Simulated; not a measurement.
An input:

Input:
```yaml
crystal:
  lattice:
    - [0.0, 3.3175278986, 3.3175278986]
    - [3.3175278986, 0.0, 3.3175278986]
    - [3.3175278986, 3.3175278986, 0.0]
  atoms:
    - { symbol: In, position: [0.0, 0.0, 0.0] }
    - { symbol: Sb, position: [0.75, 0.75, 0.75] }
kpoints:
  mp_grid: { grid: [11, 11, 11] }
  band_path:
    path:
      - [[0.0, 0.0, 0.0], [0.5, 0.0, 0.5], [0.625, 0.25, 0.625]]  # Γ-X-U
      - [[0.375, 0.375, 0.75], [0.0, 0.0, 0.0], [0.5, 0.5, 0.5], [0.5, 0.25, 0.75], [0.5, 0.0, 0.5]]  # K-Γ-L-W-X
    npoints: 18
basis: { xc_grid: 2 }
hamiltonian:
  xc: pbe
  pseudopotentials: { kind: paw }
scf:
  n_extra_bands: 8
  convergence: { dr2_threshold: 0.0000000001 }
  occupations: { method: gaussian, width: 0.05 }
checkpoint: { write: metal.run }
output:
  forces: true
  stress: true
  eigenvalues: true
  cutoff_correction: 700 eV
  dos:
    e_range: [-15.0, 12.0]
    de: 0.05
    nscf_kmesh: { grid: [16, 16, 16] }
    projected: { site_lists: { cell: [In, Sb] } }
```

### Question
How many symmetry operations and irreducible k-points will the run report?

### Answer
24 operations, 56 of 1331 k-points.

### Question
With a cutoff of 420 eV, how many plane waves at Γ?

### Answer
1411.

It took very roughly 27 core-seconds on shared server cores.

Space group F-43m (zinc blende). The cell was relaxed with PBE under the symmetry of its start. The measured gap is 0.26 eV (E0, Γ; static lattice; as given in arXiv:2302.06325), which this level misses. Scalar-relativistic: spin–orbit coupling is off unless named, which matters more the heavier the elements.

Potentials: the later of the program's two PAW sets.

The program is a plane-wave DFT code.
